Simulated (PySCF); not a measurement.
# Si2H6O: core binding energies at several levels of theory, part 2 of 3

PySCF 2.14.0. Atoms count from 0.

## 8. Core holes by ΔSCF: TPSS, X2C

The job: settings as JSON, then the geometry in Å.

```
{"job": {"kind": "xps", "xc": "TPSS"}, "charge": 0, "multiplicity": 1}
Si    -1.560832    -0.243406     0.123709
O      0.068208    -0.256927     0.419260
Si     1.584497     0.197443    -0.064230
H     -1.923815     0.942309    -0.712150
H     -1.962287    -1.486709    -0.598992
H     -2.286000    -0.174992     1.424028
H      2.336149    -0.997167    -0.548318
H      1.495503     1.201383    -1.169217
H      2.306330     0.800945     1.092242
```

With the program's defaults for keys left out, this is: delta-SCF UKS TPSS, pcX-2 on the ionised atom, pcseg-1 elsewhere, spin-free X2C.

Log:

```text
ground state, core basis on atom 0 (Si), 122 functions
  cycle   1  E = -659.03535161  |g| = 7.75e-01
  cycle   2  E = -658.48747832  |g| = 1.79e+00
  cycle   3  E = -659.14137762  |g| = 1.03e-01
  cycle   4  E = -659.14410075  |g| = 3.50e-02
  cycle   5  E = -659.14443953  |g| = 4.03e-03
  cycle   6  E = -659.14444668  |g| = 5.89e-04
  cycle   7  E = -659.14444522  |g| = 9.28e-05
  E(ground) = -659.14517027 Eh
hole in Si 1s of atom 0
  cycle   1  E = -590.21426114  |g| = 4.40e+00
  cycle   2  E = -589.09760417  |g| = 2.49e+00
  cycle   3  E = -590.20983765  |g| = 1.30e+00
  cycle   4  E = -591.19813033  |g| = 4.60e-01
  cycle   5  E = -591.17644646  |g| = 5.16e-01
  cycle   6  E = -591.28012575  |g| = 5.38e-02
  cycle   7  E = -591.28169580  |g| = 7.72e-03
  cycle   8  E = -591.28173317  |g| = 1.73e-03
  cycle   9  E = -591.28173602  |g| = 4.01e-04
  E(ion) = -591.28248744 Eh   <S^2> = 0.7516   hole on atom = 1.000   binding energy = 1846.638 eV
hole in Si 2p of atom 0
  cycle   1  E = -654.88003799  |g| = 1.22e+00
  cycle   2  E = -654.74693753  |g| = 1.11e+00
  cycle   3  E = -655.15444661  |g| = 2.90e-01
  cycle   4  E = -655.18273338  |g| = 1.89e-01
  cycle   5  E = -655.19543727  |g| = 4.95e-02
  cycle   6  E = -655.19662409  |g| = 5.07e-03
  cycle   7  E = -655.19663939  |g| = 8.65e-04
  cycle   8  E = -655.19664146  |g| = 2.02e-04
  E(ion) = -655.19741653 Eh   <S^2> = 0.7516   hole on atom = 1.002   binding energy = 107.424 eV
  2p3/2 = 107.164 eV   2p1/2 = 107.789 eV
ground state, core basis on atom 1 (O), 111 functions
  cycle   1  E = -659.10657853  |g| = 6.99e-01
  cycle   2  E = -659.10545754  |g| = 9.28e-02
  cycle   3  E = -659.09999146  |g| = 2.01e-01
  cycle   4  E = -659.10698101  |g| = 4.38e-03
  cycle   5  E = -659.10698935  |g| = 4.58e-04
  E(ground) = -659.10792501 Eh
hole in O 1s of atom 1
  cycle   1  E = -638.50885835  |g| = 2.25e+00
  cycle   2  E = -637.90713493  |g| = 2.35e+00
  cycle   3  E = -639.29533587  |g| = 3.68e-01
  cycle   4  E = -639.33540068  |g| = 8.25e-02
  cycle   5  E = -639.33816370  |g| = 1.02e-02
  cycle   6  E = -639.33822518  |g| = 2.09e-03
  cycle   7  E = -639.33822810  |g| = 2.84e-04
  E(ion) = -639.33921769 Eh   <S^2> = 0.7567   hole on atom = 1.000   binding energy = 537.934 eV
```

Wall time 7.5 s (1 thread of Arm Neoverse V2, shared host); peak memory 0.43 GiB.

Binding energies by hole, beside the orbital energy of the ground state; the difference holds orbital relaxation and, for a density functional, its self-interaction error:

| hole | stands for | environment | ΔSCF (eV; 2p as the shell's mean) | −ε (eV) | ⟨S²⟩ | measured (eV) |
| --- | --- | --- | --- | --- | --- | --- |
| Si1s on Si0 | Si0, Si2 | silicon bonded to O, 3 H | 1846.64 | 1791.5 | 0.752 | – |
| Si2p on Si0 | Si0, Si2 | silicon bonded to O, 3 H | 107.37 | 95.3 | 0.752 | 107.81 |
| O1s on O1 | O1 | oxygen bonded to 2 Si | 537.93 | 514.2 | 0.757 | – |

Measured: gas; Motozaki, Otsuka, Endo, Chong, Polym. J. 2004, 36, 600.

Each hole run stands for the others of its class of like atoms.

With the spin-orbit splitting: Si0 2p3/2 107.16, 2p1/2 107.79 eV. The table gives each 2p level as the mean over the whole 2p shell (two parts 2p3/2, one part 2p1/2), which differs a little from the single hole in the log.

## 9. Core holes by ΔSCF: HF, X2C

Same as in step 8 but for these lines:

```diff
@@ -1,2 +1,2 @@
-{"job": {"kind": "xps", "xc": "TPSS"}, "charge": 0, "multiplicity": 1}
+{"job": {"kind": "xps", "xc": "HF"}, "charge": 0, "multiplicity": 1}
 Si    -1.560832    -0.243406     0.123709
```

With the program's defaults for keys left out, this is: delta-SCF UKS HF, pcX-2 on the ionised atom, pcseg-1 elsewhere, spin-free X2C.

Log:

```text
ground state, core basis on atom 0 (Si), 122 functions
  cycle   1  E = -657.40531386  |g| = 5.19e-01
  cycle   2  E = -657.45561588  |g| = 3.21e-01
  cycle   3  E = -657.47521756  |g| = 5.35e-02
  cycle   4  E = -657.47619919  |g| = 6.93e-03
  cycle   5  E = -657.47621805  |g| = 1.50e-03
  cycle   6  E = -657.47621913  |g| = 4.12e-04
  E(ground) = -657.47621913 Eh
hole in Si 1s of atom 0
  cycle   1  E = -588.50764646  |g| = 4.31e+00
  cycle   2  E = -589.45291683  |g| = 9.87e-01
  cycle   3  E = -589.53881117  |g| = 8.94e-02
  cycle   4  E = -589.54055639  |g| = 3.70e-02
  cycle   5  E = -589.54106704  |g| = 7.13e-03
  cycle   6  E = -589.54110405  |g| = 2.73e-03
  cycle   7  E = -589.54111675  |g| = 1.45e-03
  cycle   8  E = -589.54112273  |g| = 4.72e-04
  E(ion) = -589.54112273 Eh   <S^2> = 0.7541   hole on atom = 1.000   binding energy = 1848.608 eV
hole in Si 2p of atom 0
  cycle   1  E = -653.22339935  |g| = 1.20e+00
  cycle   2  E = -653.50614189  |g| = 3.75e-01
  cycle   3  E = -653.52848753  |g| = 3.66e-02
  cycle   4  E = -653.52891713  |g| = 2.01e-02
  cycle   5  E = -653.52909626  |g| = 5.90e-03
  cycle   6  E = -653.52913639  |g| = 2.92e-03
  cycle   7  E = -653.52915318  |g| = 1.12e-03
  cycle   8  E = -653.52915605  |g| = 3.18e-04
  E(ion) = -653.52915605 Eh   <S^2> = 0.7563   hole on atom = 1.002   binding energy = 107.405 eV
  2p3/2 = 107.195 eV   2p1/2 = 107.790 eV
ground state, core basis on atom 1 (O), 111 functions
  cycle   1  E = -657.44004096  |g| = 4.01e-02
  cycle   2  E = -657.44020790  |g| = 1.09e-02
  cycle   3  E = -657.44022409  |g| = 6.13e-03
  cycle   4  E = -657.44023019  |g| = 4.74e-04
  E(ground) = -657.44023019 Eh
hole in O 1s of atom 1
  cycle   1  E = -636.87359188  |g| = 2.21e+00
  cycle   2  E = -637.40965310  |g| = 1.16e+00
  cycle   3  E = -637.69331346  |g| = 9.66e-02
  cycle   4  E = -637.69585002  |g| = 1.86e-02
  cycle   5  E = -637.69616523  |g| = 7.99e-03
  cycle   6  E = -637.69623853  |g| = 1.55e-03
  cycle   7  E = -637.69624108  |g| = 3.28e-04
  E(ion) = -637.69624108 Eh   <S^2> = 0.7674   hole on atom = 1.000   binding energy = 537.261 eV
```

It took 4 s on 1 thread of Arm Neoverse V2, shared host; peak memory 0.43 GiB.

Binding energies by hole, beside the orbital energy of the ground state; the difference holds orbital relaxation and, for a density functional, its self-interaction error:

| hole | stands for | environment | ΔSCF (eV; 2p as the shell's mean) | −ε (eV) | ⟨S²⟩ | measured (eV) |
| --- | --- | --- | --- | --- | --- | --- |
| Si1s on Si0 | Si0, Si2 | silicon bonded to O, 3 H | 1848.61 | 1876.7 | 0.754 | – |
| Si2p on Si0 | Si0, Si2 | silicon bonded to O, 3 H | 107.39 | 115.7 | 0.756 | 107.81 |
| O1s on O1 | O1 | oxygen bonded to 2 Si | 537.26 | 559.6 | 0.767 | – |

Measured: gas; Motozaki, Otsuka, Endo, Chong, Polym. J. 2004, 36, 600.

Each hole run stands for the others of its class of like atoms.

With the spin-orbit splitting: Si0 2p3/2 107.20, 2p1/2 107.79 eV. The table gives each 2p level as the mean over the whole 2p shell (two parts 2p3/2, one part 2p1/2), which differs a little from the single hole in the log.

## 10. Core-electron binding energies: CAM-B3LYP, X2C

Same as in step 9 but for these lines:

```diff
@@ -1,2 +1,2 @@
-{"job": {"kind": "xps", "xc": "HF"}, "charge": 0, "multiplicity": 1}
+{"job": {"kind": "xps", "xc": "CAM-B3LYP"}, "charge": 0, "multiplicity": 1}
 Si    -1.560832    -0.243406     0.123709
```

Level: delta-SCF UKS CAM-B3LYP, pcX-2 on the ionised atom, pcseg-1 elsewhere, spin-free X2C.

Log:

```text
ground state, core basis on atom 0 (Si), 122 functions
  cycle   1  E = -658.98197606  |g| = 6.79e-01
  cycle   2  E = -658.89541863  |g| = 9.74e-01
  cycle   3  E = -659.06877970  |g| = 3.60e-02
  cycle   4  E = -659.06911655  |g| = 1.21e-02
  cycle   5  E = -659.06914096  |g| = 1.34e-03
  cycle   6  E = -659.06914266  |g| = 2.21e-04
  E(ground) = -659.06918547 Eh
hole in Si 1s of atom 0
  cycle   1  E = -590.13995900  |g| = 4.39e+00
  cycle   2  E = -590.82531300  |g| = 1.73e+00
  cycle   3  E = -591.16542925  |g| = 3.30e-01
  cycle   4  E = -591.18865289  |g| = 1.95e-01
  cycle   5  E = -591.20235604  |g| = 3.00e-02
  cycle   6  E = -591.20272664  |g| = 2.36e-03
  cycle   7  E = -591.20273057  |g| = 5.19e-04
  cycle   8  E = -591.20273154  |g| = 2.25e-04
  E(ion) = -591.20279579 Eh   <S^2> = 0.7517   hole on atom = 1.000   binding energy = 1846.739 eV
hole in Si 2p of atom 0
  cycle   1  E = -654.78921351  |g| = 1.22e+00
  cycle   2  E = -654.97795783  |g| = 7.44e-01
  cycle   3  E = -655.09992272  |g| = 1.06e-01
  cycle   4  E = -655.10231051  |g| = 7.18e-02
  cycle   5  E = -655.10413991  |g| = 8.81e-03
  cycle   6  E = -655.10417493  |g| = 8.84e-04
  cycle   7  E = -655.10417561  |g| = 3.45e-04
  E(ion) = -655.10423822 Eh   <S^2> = 0.7516   hole on atom = 1.002   binding energy = 107.892 eV
  2p3/2 = 107.645 eV   2p1/2 = 108.266 eV
ground state, core basis on atom 1 (O), 111 functions
  cycle   1  E = -659.02909045  |g| = 7.42e-02
  cycle   2  E = -659.02906382  |g| = 3.66e-02
  cycle   3  E = -659.02914610  |g| = 2.96e-02
  cycle   4  E = -659.02928297  |g| = 8.89e-04
  cycle   5  E = -659.02928383  |g| = 9.73e-05
  E(ground) = -659.02910520 Eh
hole in O 1s of atom 1
  cycle   1  E = -638.44166082  |g| = 2.24e+00
  cycle   2  E = -638.42928251  |g| = 1.91e+00
  cycle   3  E = -639.25392961  |g| = 2.13e-01
  cycle   4  E = -639.26500853  |g| = 1.74e-02
  cycle   5  E = -639.26511001  |g| = 2.87e-03
  cycle   6  E = -639.26511713  |g| = 9.72e-04
  cycle   7  E = -639.26511779  |g| = 2.63e-04
  E(ion) = -639.26495575 Eh   <S^2> = 0.7567   hole on atom = 1.000   binding energy = 537.810 eV
```

Run time: 9.6 s. Hardware: 1 thread of Arm Neoverse V2, shared host; peak memory 0.5 GiB.

The holes in one table. −ε is the ground-state orbital energy:

| hole | stands for | environment | ΔSCF (eV; 2p as the shell's mean) | −ε (eV) | ⟨S²⟩ | measured (eV) |
| --- | --- | --- | --- | --- | --- | --- |
| Si1s on Si0 | Si0, Si2 | silicon bonded to O, 3 H | 1846.74 | 1805.5 | 0.752 | – |
| Si2p on Si0 | Si0, Si2 | silicon bonded to O, 3 H | 107.85 | 101.4 | 0.752 | 107.81 |
| O1s on O1 | O1 | oxygen bonded to 2 Si | 537.81 | 522.7 | 0.757 | – |

Measured: gas; Motozaki, Otsuka, Endo, Chong, Polym. J. 2004, 36, 600.

Each hole run stands for the others of its class of like atoms.

With the spin-orbit splitting: Si0 2p3/2 107.65, 2p1/2 108.27 eV. The table gives each 2p level as the mean over the whole 2p shell (two parts 2p3/2, one part 2p1/2), which differs a little from the single hole in the log.

## 11. X-ray photoelectron lines: SCAN, X2C

Same as in step 10 but for these lines:

```diff
@@ -1,2 +1,2 @@
-{"job": {"kind": "xps", "xc": "CAM-B3LYP"}, "charge": 0, "multiplicity": 1}
+{"job": {"kind": "xps", "basis": "pcX-1"}, "charge": 0, "multiplicity": 1}
 Si    -1.560832    -0.243406     0.123709
```

With the program's defaults for keys left out, this is: delta-SCF UKS SCAN, pcX-1 on the ionised atom, pcseg-1 elsewhere, spin-free X2C.

Log:

```text
ground state, core basis on atom 0 (Si), 102 functions
  cycle   1  E = -658.95180975  |g| = 7.09e-01
  cycle   2  E = -658.58292106  |g| = 1.53e+00
  cycle   3  E = -659.04473464  |g| = 7.87e-02
  cycle   4  E = -659.04628894  |g| = 2.56e-02
  cycle   5  E = -659.04646355  |g| = 3.29e-03
  cycle   6  E = -659.04646497  |g| = 8.55e-04
  cycle   7  E = -659.04646547  |g| = 2.15e-04
  E(ground) = -659.07064341 Eh
hole in Si 1s of atom 0
  cycle   1  E = -590.09234983  |g| = 4.34e+00
  cycle   2  E = -590.16692729  |g| = 2.10e+00
  cycle   3  E = -590.87277045  |g| = 6.63e-01
  cycle   4  E = -591.10765860  |g| = 2.51e-01
  cycle   5  E = -591.12310496  |g| = 1.72e-01
  cycle   6  E = -591.13500479  |g| = 2.02e-02
  cycle   7  E = -591.13516826  |g| = 3.88e-03
  cycle   8  E = -591.13517719  |g| = 9.69e-04
  cycle   9  E = -591.13517874  |g| = 2.34e-04
  E(ion) = -591.16749337 Eh   <S^2> = 0.7522   hole on atom = 1.000   binding energy = 1847.739 eV
hole in Si 2p of atom 0
  cycle   1  E = -654.75033867  |g| = 1.22e+00
  cycle   2  E = -654.74248347  |g| = 9.70e-01
  cycle   3  E = -655.03429033  |g| = 2.34e-01
  cycle   4  E = -655.05161517  |g| = 1.49e-01
  cycle   5  E = -655.05959029  |g| = 3.41e-02
  cycle   6  E = -655.06018047  |g| = 3.18e-03
  cycle   7  E = -655.06018478  |g| = 1.15e-03
  cycle   8  E = -655.06018369  |g| = 1.53e-04
  E(ion) = -655.09497043 Eh   <S^2> = 0.7511   hole on atom = 1.003   binding energy = 108.184 eV
  2p3/2 = 107.924 eV   2p1/2 = 108.548 eV
ground state, core basis on atom 1 (O), 90 functions
  cycle   1  E = -658.95063269  |g| = 4.24e-02
  cycle   2  E = -658.95044205  |g| = 5.22e-02
  cycle   3  E = -658.95097416  |g| = 1.69e-02
  cycle   4  E = -658.95102271  |g| = 3.16e-03
  cycle   5  E = -658.95102643  |g| = 3.46e-04
  E(ground) = -659.01373887 Eh
hole in O 1s of atom 1
  cycle   1  E = -638.35633101  |g| = 2.23e+00
  cycle   2  E = -637.93632344  |g| = 2.15e+00
  cycle   3  E = -639.12966490  |g| = 3.79e-01
  cycle   4  E = -639.17185134  |g| = 6.14e-02
  cycle   5  E = -639.17342360  |g| = 1.11e-02
  cycle   6  E = -639.17349603  |g| = 2.94e-03
  cycle   7  E = -639.17350042  |g| = 7.69e-04
  cycle   8  E = -639.17350285  |g| = 1.42e-04
  E(ion) = -639.23608290 Eh   <S^2> = 0.7612   hole on atom = 1.000   binding energy = 538.177 eV
```

Wall time 5.8 s (1 thread of Arm Neoverse V2, shared host); peak memory 0.49 GiB.

The holes in one table. −ε is the ground-state orbital energy:

| hole | stands for | environment | ΔSCF (eV; 2p as the shell's mean) | −ε (eV) | ⟨S²⟩ | measured (eV) |
| --- | --- | --- | --- | --- | --- | --- |
| Si1s on Si0 | Si0, Si2 | silicon bonded to O, 3 H | 1847.74 | 1794.2 | 0.752 | – |
| Si2p on Si0 | Si0, Si2 | silicon bonded to O, 3 H | 108.13 | 96.9 | 0.751 | 107.81 |
| O1s on O1 | O1 | oxygen bonded to 2 Si | 538.18 | 516.4 | 0.761 | – |

Measured: gas; Motozaki, Otsuka, Endo, Chong, Polym. J. 2004, 36, 600.

Each hole run stands for the others of its class of like atoms.

With the spin-orbit splitting: Si0 2p3/2 107.92, 2p1/2 108.55 eV. The table gives each 2p level as the mean over the whole 2p shell (two parts 2p3/2, one part 2p1/2), which differs a little from the single hole in the log.

## 12. Core holes by ΔSCF: SCAN, X2C

Same as in step 11 but for these lines:

```diff
@@ -1,2 +1,2 @@
-{"job": {"kind": "xps", "basis": "pcX-1"}, "charge": 0, "multiplicity": 1}
+{"job": {"kind": "xps", "basis": "cc-pCVTZ"}, "charge": 0, "multiplicity": 1}
 Si    -1.560832    -0.243406     0.123709
```

With the program's defaults for keys left out, this is: delta-SCF UKS SCAN, cc-pCVTZ on the ionised atom, pcseg-1 elsewhere, spin-free X2C.

Log:

```text
ground state, core basis on atom 0 (Si), 121 functions
  cycle   1  E = -658.91464971  |g| = 7.14e-01
  cycle   2  E = -658.53278308  |g| = 1.55e+00
  cycle   3  E = -659.00832985  |g| = 8.23e-02
  cycle   4  E = -659.00999665  |g| = 2.48e-02
  cycle   5  E = -659.01016011  |g| = 2.99e-03
  cycle   6  E = -659.01016346  |g| = 9.19e-04
  cycle   7  E = -659.01016326  |g| = 2.01e-04
  E(ground) = -659.03459452 Eh
hole in Si 1s of atom 0
  cycle   1  E = -590.07998343  |g| = 4.10e+00
  cycle   2  E = -589.60907600  |g| = 2.28e+00
  cycle   3  E = -590.66273281  |g| = 8.13e-01
  cycle   4  E = -591.10795887  |g| = 1.43e-01
  cycle   5  E = -591.11649549  |g| = 6.22e-02
  cycle   6  E = -591.11739685  |g| = 4.79e-02
  cycle   7  E = -591.11826611  |g| = 8.71e-03
  cycle   8  E = -591.11830110  |g| = 1.13e-03
  cycle   9  E = -591.11830336  |g| = 3.61e-04
  E(ion) = -591.15075531 Eh   <S^2> = 0.7523   hole on atom = 1.000   binding energy = 1847.213 eV
hole in Si 2p of atom 0
  cycle   1  E = -654.71692252  |g| = 1.25e+00
  cycle   2  E = -654.67872040  |g| = 1.01e+00
  cycle   3  E = -654.99593476  |g| = 2.70e-01
  cycle   4  E = -655.01853034  |g| = 1.79e-01
  cycle   5  E = -655.03015343  |g| = 3.89e-02
  cycle   6  E = -655.03090898  |g| = 4.80e-03
  cycle   7  E = -655.03091875  |g| = 1.78e-03
  cycle   8  E = -655.03092078  |g| = 1.81e-04
  E(ion) = -655.06597894 Eh   <S^2> = 0.7515   hole on atom = 1.003   binding energy = 107.992 eV
  2p3/2 = 107.744 eV   2p1/2 = 108.362 eV
ground state, core basis on atom 1 (O), 109 functions
  cycle   1  E = -658.99652897  |g| = 6.92e-02
  cycle   2  E = -658.99395637  |g| = 1.40e-01
  cycle   3  E = -658.99742725  |g| = 6.08e-03
  cycle   4  E = -658.99743497  |g| = 1.49e-03
  cycle   5  E = -658.99743370  |g| = 2.58e-04
  E(ground) = -659.06009263 Eh
hole in O 1s of atom 1
  cycle   1  E = -638.39693079  |g| = 2.22e+00
  cycle   2  E = -637.97240098  |g| = 2.16e+00
  cycle   3  E = -639.17592432  |g| = 3.76e-01
  cycle   4  E = -639.21781886  |g| = 6.90e-02
  cycle   5  E = -639.21979578  |g| = 1.13e-02
  cycle   6  E = -639.21987335  |g| = 3.18e-03
  cycle   7  E = -639.21987994  |g| = 9.01e-04
  cycle   8  E = -639.21988077  |g| = 1.79e-04
  E(ion) = -639.28272678 Eh   <S^2> = 0.7619   hole on atom = 1.000   binding energy = 538.170 eV
```

Run time: 8 s. Hardware: 1 thread of Arm Neoverse V2, shared host; peak memory 0.49 GiB.

The holes in one table. −ε is the ground-state orbital energy:

| hole | stands for | environment | ΔSCF (eV; 2p as the shell's mean) | −ε (eV) | ⟨S²⟩ | measured (eV) |
| --- | --- | --- | --- | --- | --- | --- |
| Si1s on Si0 | Si0, Si2 | silicon bonded to O, 3 H | 1847.21 | 1793.5 | 0.752 | – |
| Si2p on Si0 | Si0, Si2 | silicon bonded to O, 3 H | 107.95 | 96.9 | 0.751 | 107.81 |
| O1s on O1 | O1 | oxygen bonded to 2 Si | 538.17 | 516.5 | 0.762 | – |

Measured: gas; Motozaki, Otsuka, Endo, Chong, Polym. J. 2004, 36, 600.

Each hole run stands for the others of its class of like atoms.

With the spin-orbit splitting: Si0 2p3/2 107.74, 2p1/2 108.36 eV. The table gives each 2p level as the mean over the whole 2p shell (two parts 2p3/2, one part 2p1/2), which differs a little from the single hole in the log.

## 13. Core holes by ΔSCF: SCAN, X2C

Same as in step 12 but for these lines:

```diff
@@ -1,2 +1,2 @@
-{"job": {"kind": "xps", "basis": "cc-pCVTZ"}, "charge": 0, "multiplicity": 1}
+{"job": {"kind": "xps", "basis": "def2-TZVP"}, "charge": 0, "multiplicity": 1}
 Si    -1.560832    -0.243406     0.123709
```

Level: delta-SCF UKS SCAN, def2-TZVP on the ionised atom, pcseg-1 elsewhere, spin-free X2C.

Log:

```text
ground state, core basis on atom 0 (Si), 99 functions
  cycle   1  E = -658.90142566  |g| = 7.13e-01
  cycle   2  E = -658.52151752  |g| = 1.55e+00
  cycle   3  E = -658.99485371  |g| = 8.22e-02
  cycle   4  E = -658.99654320  |g| = 2.38e-02
  cycle   5  E = -658.99670821  |g| = 2.73e-03
  cycle   6  E = -658.99671018  |g| = 8.58e-04
  cycle   7  E = -658.99670998  |g| = 2.00e-04
  E(ground) = -659.02162913 Eh
hole in Si 1s of atom 0
  cycle   1  E = -590.02470450  |g| = 2.95e+00
  cycle   2  E = -589.46088664  |g| = 1.91e+00
  cycle   3  E = -590.56307423  |g| = 7.21e-01
  cycle   4  E = -590.94283717  |g| = 9.78e-02
  cycle   5  E = -590.94636207  |g| = 6.11e-02
  cycle   6  E = -590.94752136  |g| = 4.07e-02
  cycle   7  E = -590.94817709  |g| = 3.95e-03
  cycle   8  E = -590.94818549  |g| = 8.67e-04
  cycle   9  E = -590.94818362  |g| = 2.67e-04
  E(ion) = -590.98094714 Eh   <S^2> = 0.7519   hole on atom = 1.000   binding energy = 1851.481 eV
hole in Si 2p of atom 0
  cycle   1  E = -654.70172952  |g| = 1.18e+00
  cycle   2  E = -654.65852891  |g| = 9.26e-01
  cycle   3  E = -654.96996265  |g| = 2.79e-01
  cycle   4  E = -654.99906340  |g| = 1.52e-01
  cycle   5  E = -655.00761457  |g| = 3.19e-02
  cycle   6  E = -655.00812264  |g| = 4.32e-03
  cycle   7  E = -655.00813454  |g| = 1.02e-03
  cycle   8  E = -655.00813398  |g| = 1.86e-04
  E(ion) = -655.04464480 Eh   <S^2> = 0.7511   hole on atom = 1.003   binding energy = 108.219 eV
  2p3/2 = 107.969 eV   2p1/2 = 108.582 eV
ground state, core basis on atom 1 (O), 97 functions
  cycle   1  E = -658.99779960  |g| = 7.80e-02
  cycle   2  E = -658.99441859  |g| = 1.57e-01
  cycle   3  E = -658.99891139  |g| = 7.16e-03
  cycle   4  E = -658.99892205  |g| = 1.27e-03
  cycle   5  E = -658.99892621  |g| = 2.06e-04
  E(ground) = -659.06177356 Eh
hole in O 1s of atom 1
  cycle   1  E = -638.39675794  |g| = 2.14e+00
  cycle   2  E = -638.01855554  |g| = 1.92e+00
  cycle   3  E = -639.13084455  |g| = 4.41e-01
  cycle   4  E = -639.19665251  |g| = 6.78e-02
  cycle   5  E = -639.19869994  |g| = 7.52e-03
  cycle   6  E = -639.19873732  |g| = 3.26e-03
  cycle   7  E = -639.19874637  |g| = 6.34e-04
  cycle   8  E = -639.19874581  |g| = 1.74e-04
  E(ion) = -639.26191186 Eh   <S^2> = 0.7611   hole on atom = 1.000   binding energy = 538.782 eV
```

Run time: 6.5 s. Hardware: 1 thread of Arm Neoverse V2, shared host; peak memory 0.49 GiB.

The holes in one table. −ε is the ground-state orbital energy:

| hole | stands for | environment | ΔSCF (eV; 2p as the shell's mean) | −ε (eV) | ⟨S²⟩ | measured (eV) |
| --- | --- | --- | --- | --- | --- | --- |
| Si1s on Si0 | Si0, Si2 | silicon bonded to O, 3 H | 1851.48 | 1795.1 | 0.752 | – |
| Si2p on Si0 | Si0, Si2 | silicon bonded to O, 3 H | 108.17 | 96.9 | 0.751 | 107.81 |
| O1s on O1 | O1 | oxygen bonded to 2 Si | 538.78 | 516.6 | 0.761 | – |

Measured: gas; Motozaki, Otsuka, Endo, Chong, Polym. J. 2004, 36, 600.

Each hole run stands for the others of its class of like atoms.

With the spin-orbit splitting: Si0 2p3/2 107.97, 2p1/2 108.58 eV. The table gives each 2p level as the mean over the whole 2p shell (two parts 2p3/2, one part 2p1/2), which differs a little from the single hole in the log.

(Continued in part 3 of 3.)
